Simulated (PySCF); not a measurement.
# C3H9N: core binding energies at several levels of theory, part 2 of 3

PySCF 2.14.0. Atoms count from 0.

## 7. Core-electron binding energies: PBE, X2C

The job: settings as JSON, then the geometry in Å.

```
{"job": {"kind": "xps", "xc": "PBE"}, "charge": 0, "multiplicity": 1}
C     -0.594606     1.034356     0.243142
N     -0.312067    -0.372286     0.341012
C      1.074769    -0.673750     0.107620
C     -1.193838    -1.170910    -0.466876
H     -0.425290     1.450816    -0.778056
H      0.041758     1.599704     0.941923
H     -1.644326     1.231076     0.511784
H      1.412387    -0.431580    -0.927815
H      1.264758    -1.745191     0.277161
H      1.709996    -0.106153     0.805549
H     -1.086498    -0.980957    -1.561230
H     -1.001808    -2.241565    -0.295054
H     -2.242610    -0.970400    -0.197214
```

Method: delta-SCF UKS PBE, pcX-2 on the ionised atom, pcseg-1 elsewhere, spin-free X2C.

Standard output:

```text
ground state, core basis on atom 0 (C), 132 functions
  cycle   1  E = -174.22971793  |g| = 4.35e-01
  cycle   2  E = -174.14453963  |g| = 7.11e-01
  cycle   3  E = -174.28364152  |g| = 1.06e-01
  cycle   4  E = -174.28572056  |g| = 3.74e-02
  cycle   5  E = -174.28599334  |g| = 5.68e-03
  cycle   6  E = -174.28599929  |g| = 1.08e-03
  cycle   7  E = -174.28600020  |g| = 2.55e-04
  E(ground) = -174.28585284 Eh
hole in C 1s of atom 0
  cycle   1  E = -163.06550793  |g| = 1.52e+00
  cycle   2  E = -162.03271471  |g| = 2.08e+00
  cycle   3  E = -163.56072439  |g| = 3.50e-01
  cycle   4  E = -163.60493126  |g| = 1.27e-01
  cycle   5  E = -163.61163589  |g| = 4.91e-02
  cycle   6  E = -163.61285725  |g| = 1.01e-02
  cycle   7  E = -163.61289439  |g| = 4.50e-03
  cycle   8  E = -163.61290322  |g| = 7.92e-04
  cycle   9  E = -163.61290364  |g| = 1.91e-04
  E(ion) = -163.61291198 Eh   <S^2> = 0.7609   hole on atom = 1.000   binding energy = 290.426 eV
ground state, core basis on atom 1 (N), 132 functions
  cycle   1  E = -174.29769274  |g| = 9.04e-02
  cycle   2  E = -174.29755808  |g| = 3.09e-02
  cycle   3  E = -174.29725766  |g| = 4.91e-02
  cycle   4  E = -174.29775424  |g| = 2.06e-03
  cycle   5  E = -174.29775386  |g| = 6.29e-04
  cycle   6  E = -174.29775521  |g| = 5.96e-05
  E(ground) = -174.29776857 Eh
hole in N 1s of atom 1
  cycle   1  E = -158.75275462  |g| = 1.89e+00
  cycle   2  E = -157.52725440  |g| = 2.49e+00
  cycle   3  E = -159.38074445  |g| = 4.40e-01
  cycle   4  E = -159.44594793  |g| = 1.13e-01
  cycle   5  E = -159.45086447  |g| = 1.58e-02
  cycle   6  E = -159.45096450  |g| = 6.41e-03
  cycle   7  E = -159.45098610  |g| = 6.47e-04
  cycle   8  E = -159.45098626  |g| = 1.87e-04
  E(ion) = -159.45105944 Eh   <S^2> = 0.7587   hole on atom = 1.000   binding energy = 404.000 eV
```

It took 6 s on 1 thread of Arm Neoverse V1, shared host; peak memory 0.44 GiB.

The holes in one table. −ε is the ground-state orbital energy:

| hole | stands for | environment | ΔSCF (eV) | −ε (eV) | ⟨S²⟩ | measured (eV) |
| --- | --- | --- | --- | --- | --- | --- |
| C1s on C0 | C0, C2, C3 | methyl carbon bonded to N | 290.43 | 269.4 | 0.761 | 291.26 |
| N1s on N1 | N1 | amine nitrogen | 404.00 | 380.6 | 0.759 | 404.82 |

Measured: gas; Beach, A photoelectron spectroscopic study of bonding in inorganic and organometallic compounds, PhD thesis, LBL 1985.

Each hole run stands for the others of its class of like atoms.

## 8. X-ray photoelectron lines: TPSS, X2C

Settings changed since step 7:

```diff
@@ -1,2 +1,2 @@
-{"job": {"kind": "xps", "xc": "PBE"}, "charge": 0, "multiplicity": 1}
+{"job": {"kind": "xps", "xc": "TPSS"}, "charge": 0, "multiplicity": 1}
 C     -0.594606     1.034356     0.243142
```

With the program's defaults for keys left out, this is: delta-SCF UKS TPSS, pcX-2 on the ionised atom, pcseg-1 elsewhere, spin-free X2C.

Standard output:

```text
ground state, core basis on atom 0 (C), 132 functions
  cycle   1  E = -174.51431383  |g| = 3.93e-01
  cycle   2  E = -174.46515005  |g| = 5.82e-01
  cycle   3  E = -174.55762791  |g| = 9.43e-02
  cycle   4  E = -174.55921064  |g| = 3.66e-02
  cycle   5  E = -174.55947499  |g| = 6.77e-03
  cycle   6  E = -174.55948475  |g| = 1.01e-03
  cycle   7  E = -174.55948489  |g| = 2.37e-04
  E(ground) = -174.55930844 Eh
hole in C 1s of atom 0
  cycle   1  E = -163.30320102  |g| = 1.52e+00
  cycle   2  E = -162.43420711  |g| = 1.99e+00
  cycle   3  E = -163.81171679  |g| = 3.24e-01
  cycle   4  E = -163.84947644  |g| = 1.15e-01
  cycle   5  E = -163.85509526  |g| = 4.36e-02
  cycle   6  E = -163.85603381  |g| = 1.27e-02
  cycle   7  E = -163.85609735  |g| = 3.86e-03
  cycle   8  E = -163.85610639  |g| = 1.07e-03
  cycle   9  E = -163.85610702  |g| = 3.68e-04
  E(ion) = -163.85606720 Eh   <S^2> = 0.7627   hole on atom = 1.000   binding energy = 291.250 eV
ground state, core basis on atom 1 (N), 132 functions
  cycle   1  E = -174.57087053  |g| = 5.55e-01
  cycle   2  E = -174.57075411  |g| = 3.28e-02
  cycle   3  E = -174.57021945  |g| = 5.95e-02
  cycle   4  E = -174.57094456  |g| = 1.62e-03
  cycle   5  E = -174.57094608  |g| = 4.81e-04
  E(ground) = -174.57094986 Eh
hole in N 1s of atom 1
  cycle   1  E = -159.00118292  |g| = 1.89e+00
  cycle   2  E = -157.94400612  |g| = 2.39e+00
  cycle   3  E = -159.64094178  |g| = 4.15e-01
  cycle   4  E = -159.69830956  |g| = 1.05e-01
  cycle   5  E = -159.70216690  |g| = 2.34e-02
  cycle   6  E = -159.70244494  |g| = 4.62e-03
  cycle   7  E = -159.70245623  |g| = 6.66e-04
  cycle   8  E = -159.70245667  |g| = 1.91e-04
  E(ion) = -159.70251076 Eh   <S^2> = 0.7593   hole on atom = 1.000   binding energy = 404.591 eV
```

It took 10 s on 1 thread of Arm Neoverse V1, shared host; peak memory 0.44 GiB.

Binding energies by hole, beside the orbital energy of the ground state; the difference holds orbital relaxation and, for a density functional, its self-interaction error:

| hole | stands for | environment | ΔSCF (eV) | −ε (eV) | ⟨S²⟩ | measured (eV) |
| --- | --- | --- | --- | --- | --- | --- |
| C1s on C0 | C0, C2, C3 | methyl carbon bonded to N | 291.25 | 272.3 | 0.763 | 291.26 |
| N1s on N1 | N1 | amine nitrogen | 404.59 | 383.6 | 0.759 | 404.82 |

Measured: gas; Beach, A photoelectron spectroscopic study of bonding in inorganic and organometallic compounds, PhD thesis, LBL 1985.

Each hole run stands for the others of its class of like atoms.

## 9. Core-electron binding energies: HF, X2C

Settings changed since step 8:

```diff
@@ -1,2 +1,2 @@
-{"job": {"kind": "xps", "xc": "TPSS"}, "charge": 0, "multiplicity": 1}
+{"job": {"kind": "xps", "xc": "HF"}, "charge": 0, "multiplicity": 1}
 C     -0.594606     1.034356     0.243142
```

Method: delta-SCF UKS HF, pcX-2 on the ionised atom, pcseg-1 elsewhere, spin-free X2C.

Standard output:

```text
ground state, core basis on atom 0 (C), 132 functions
  cycle   1  E = -173.27338535  |g| = 3.65e-01
  cycle   2  E = -173.31483837  |g| = 1.16e-01
  cycle   3  E = -173.31848773  |g| = 3.91e-02
  cycle   4  E = -173.31900145  |g| = 7.61e-03
  cycle   5  E = -173.31901761  |g| = 2.45e-03
  cycle   6  E = -173.31902035  |g| = 5.70e-04
  cycle   7  E = -173.31902061  |g| = 1.32e-04
  E(ground) = -173.31902061 Eh
hole in C 1s of atom 0
  cycle   1  E = -162.07192033  |g| = 1.49e+00
  cycle   2  E = -162.42518626  |g| = 7.59e-01
  cycle   3  E = -162.61150552  |g| = 1.08e-01
  cycle   4  E = -162.61636367  |g| = 2.48e-02
  cycle   5  E = -162.61695803  |g| = 1.63e-02
  cycle   6  E = -162.61742491  |g| = 9.25e-03
  cycle   7  E = -162.61764706  |g| = 3.20e-03
  cycle   8  E = -162.61766960  |g| = 1.01e-03
  cycle   9  E = -162.61767134  |g| = 3.45e-04
  E(ion) = -162.61767134 Eh   <S^2> = 0.7898   hole on atom = 1.000   binding energy = 291.199 eV
ground state, core basis on atom 1 (N), 132 functions
  cycle   1  E = -173.33448954  |g| = 3.26e-02
  cycle   2  E = -173.33460487  |g| = 5.96e-03
  cycle   3  E = -173.33461199  |g| = 3.06e-03
  cycle   4  E = -173.33461407  |g| = 4.19e-04
  E(ground) = -173.33461407 Eh
hole in N 1s of atom 1
  cycle   1  E = -157.78364232  |g| = 1.85e+00
  cycle   2  E = -158.16550105  |g| = 1.07e+00
  cycle   3  E = -158.47579534  |g| = 1.26e-01
  cycle   4  E = -158.48141235  |g| = 2.34e-02
  cycle   5  E = -158.48192085  |g| = 1.29e-02
  cycle   6  E = -158.48215880  |g| = 6.28e-03
  cycle   7  E = -158.48223329  |g| = 1.42e-03
  cycle   8  E = -158.48223670  |g| = 4.33e-04
  E(ion) = -158.48223670 Eh   <S^2> = 0.7776   hole on atom = 1.000   binding energy = 404.154 eV
```

Run time: 3.9 s. Hardware: 1 thread of Arm Neoverse V1, shared host; peak memory 0.43 GiB.

Binding energies by hole, beside the orbital energy of the ground state; the difference holds orbital relaxation and, for a density functional, its self-interaction error:

| hole | stands for | environment | ΔSCF (eV) | −ε (eV) | ⟨S²⟩ | measured (eV) |
| --- | --- | --- | --- | --- | --- | --- |
| C1s on C0 | C0, C2, C3 | methyl carbon bonded to N | 291.20 | 306.0 | 0.790 | 291.26 |
| N1s on N1 | N1 | amine nitrogen | 404.15 | 423.2 | 0.778 | 404.82 |

Measured: gas; Beach, A photoelectron spectroscopic study of bonding in inorganic and organometallic compounds, PhD thesis, LBL 1985.

Each hole run stands for the others of its class of like atoms.

## 10. Core holes by ΔSCF: CAM-B3LYP, X2C

Settings changed since step 9:

```diff
@@ -1,2 +1,2 @@
-{"job": {"kind": "xps", "xc": "HF"}, "charge": 0, "multiplicity": 1}
+{"job": {"kind": "xps", "xc": "CAM-B3LYP"}, "charge": 0, "multiplicity": 1}
 C     -0.594606     1.034356     0.243142
```

Level: delta-SCF UKS CAM-B3LYP, pcX-2 on the ionised atom, pcseg-1 elsewhere, spin-free X2C.

Standard output:

```text
ground state, core basis on atom 0 (C), 132 functions
  cycle   1  E = -174.41589522  |g| = 2.23e-01
  cycle   2  E = -174.42315161  |g| = 1.68e-01
  cycle   3  E = -174.42931977  |g| = 4.66e-02
  cycle   4  E = -174.42975150  |g| = 1.22e-02
  cycle   5  E = -174.42978204  |g| = 3.31e-03
  cycle   6  E = -174.42978416  |g| = 5.37e-04
  cycle   7  E = -174.42978481  |g| = 1.07e-04
  E(ground) = -174.42974749 Eh
hole in C 1s of atom 0
  cycle   1  E = -163.17848558  |g| = 1.51e+00
  cycle   2  E = -163.06397969  |g| = 1.41e+00
  cycle   3  E = -163.70802029  |g| = 2.04e-01
  cycle   4  E = -163.72303473  |g| = 4.92e-02
  cycle   5  E = -163.72405969  |g| = 1.48e-02
  cycle   6  E = -163.72417031  |g| = 4.28e-03
  cycle   7  E = -163.72418521  |g| = 2.12e-03
  cycle   8  E = -163.72419138  |g| = 6.00e-04
  cycle   9  E = -163.72419235  |g| = 1.14e-04
  E(ion) = -163.72423029 Eh   <S^2> = 0.7611   hole on atom = 1.000   binding energy = 291.312 eV
ground state, core basis on atom 1 (N), 132 functions
  cycle   1  E = -174.44133435  |g| = 5.66e-02
  cycle   2  E = -174.44135777  |g| = 1.46e-02
  cycle   3  E = -174.44135965  |g| = 1.45e-02
  cycle   4  E = -174.44139942  |g| = 4.77e-04
  cycle   5  E = -174.44139859  |g| = 2.15e-04
  E(ground) = -174.44144292 Eh
hole in N 1s of atom 1
  cycle   1  E = -158.87631271  |g| = 1.88e+00
  cycle   2  E = -158.61158199  |g| = 1.84e+00
  cycle   3  E = -159.55050759  |g| = 2.54e-01
  cycle   4  E = -159.57093311  |g| = 4.27e-02
  cycle   5  E = -159.57154858  |g| = 1.29e-02
  cycle   6  E = -159.57163840  |g| = 2.30e-03
  cycle   7  E = -159.57164465  |g| = 6.94e-04
  cycle   8  E = -159.57164564  |g| = 1.31e-04
  E(ion) = -159.57171330 Eh   <S^2> = 0.7591   hole on atom = 1.000   binding energy = 404.626 eV
```

It took 11 s on 1 thread of Arm Neoverse V1, shared host; peak memory 0.57 GiB.

Binding energies by hole, beside the orbital energy of the ground state; the difference holds orbital relaxation and, for a density functional, its self-interaction error:

| hole | stands for | environment | ΔSCF (eV) | −ε (eV) | ⟨S²⟩ | measured (eV) |
| --- | --- | --- | --- | --- | --- | --- |
| C1s on C0 | C0, C2, C3 | methyl carbon bonded to N | 291.31 | 279.3 | 0.761 | 291.26 |
| N1s on N1 | N1 | amine nitrogen | 404.63 | 391.4 | 0.759 | 404.82 |

Measured: gas; Beach, A photoelectron spectroscopic study of bonding in inorganic and organometallic compounds, PhD thesis, LBL 1985.

Each hole run stands for the others of its class of like atoms.

## 11. Core-electron binding energies: SCAN, X2C

Settings changed since step 10:

```diff
@@ -1,2 +1,2 @@
-{"job": {"kind": "xps", "xc": "CAM-B3LYP"}, "charge": 0, "multiplicity": 1}
+{"job": {"kind": "xps", "basis": "pcX-1"}, "charge": 0, "multiplicity": 1}
 C     -0.594606     1.034356     0.243142
```

Method: delta-SCF UKS SCAN, pcX-1 on the ionised atom, pcseg-1 elsewhere, spin-free X2C.

Standard output:

```text
ground state, core basis on atom 0 (C), 111 functions
  cycle   1  E = -174.36489836  |g| = 4.09e-01
  cycle   2  E = -174.32583098  |g| = 5.60e-01
  cycle   3  E = -174.41144297  |g| = 7.95e-02
  cycle   4  E = -174.41261371  |g| = 3.03e-02
  cycle   5  E = -174.41280255  |g| = 6.10e-03
  cycle   6  E = -174.41281075  |g| = 1.04e-03
  cycle   7  E = -174.41281168  |g| = 4.47e-04
  E(ground) = -174.42148094 Eh
hole in C 1s of atom 0
  cycle   1  E = -163.15825160  |g| = 1.50e+00
  cycle   2  E = -162.50645445  |g| = 1.80e+00
  cycle   3  E = -163.66432641  |g| = 3.33e-01
  cycle   4  E = -163.70402185  |g| = 9.11e-02
  cycle   5  E = -163.70733393  |g| = 4.23e-02
  cycle   6  E = -163.70824196  |g| = 1.10e-02
  cycle   7  E = -163.70829534  |g| = 4.82e-03
  cycle   8  E = -163.70831168  |g| = 1.79e-03
  cycle   9  E = -163.70831595  |g| = 6.38e-04
  cycle  10  E = -163.70831703  |g| = 1.16e-04
  E(ion) = -163.71641848 Eh   <S^2> = 0.7701   hole on atom = 1.000   binding energy = 291.300 eV
ground state, core basis on atom 1 (N), 111 functions
  cycle   1  E = -174.41269637  |g| = 4.83e-02
  cycle   2  E = -174.41227637  |g| = 6.32e-02
  cycle   3  E = -174.41315676  |g| = 6.33e-03
  cycle   4  E = -174.41316021  |g| = 4.92e-03
  cycle   5  E = -174.41316581  |g| = 3.91e-04
  E(ground) = -174.42082480 Eh
hole in N 1s of atom 1
  cycle   1  E = -158.84485296  |g| = 1.87e+00
  cycle   2  E = -158.05437248  |g| = 2.17e+00
  cycle   3  E = -159.47787020  |g| = 4.33e-01
  cycle   4  E = -159.53983985  |g| = 7.78e-02
  cycle   5  E = -159.54201764  |g| = 1.96e-02
  cycle   6  E = -159.54219322  |g| = 6.66e-03
  cycle   7  E = -159.54221764  |g| = 1.00e-03
  cycle   8  E = -159.54221858  |g| = 3.17e-04
  E(ion) = -159.54892153 Eh   <S^2> = 0.7640   hole on atom = 1.000   binding energy = 404.685 eV
```

Run time: 8 s. Hardware: 1 thread of Arm Neoverse V1, shared host; peak memory 0.38 GiB.

Binding energies by hole, beside the orbital energy of the ground state; the difference holds orbital relaxation and, for a density functional, its self-interaction error:

| hole | stands for | environment | ΔSCF (eV) | −ε (eV) | ⟨S²⟩ | measured (eV) |
| --- | --- | --- | --- | --- | --- | --- |
| C1s on C0 | C0, C2, C3 | methyl carbon bonded to N | 291.30 | 273.9 | 0.770 | 291.26 |
| N1s on N1 | N1 | amine nitrogen | 404.69 | 385.5 | 0.764 | 404.82 |

Measured: gas; Beach, A photoelectron spectroscopic study of bonding in inorganic and organometallic compounds, PhD thesis, LBL 1985.

Each hole run stands for the others of its class of like atoms.

(Continued in part 3 of 3.)
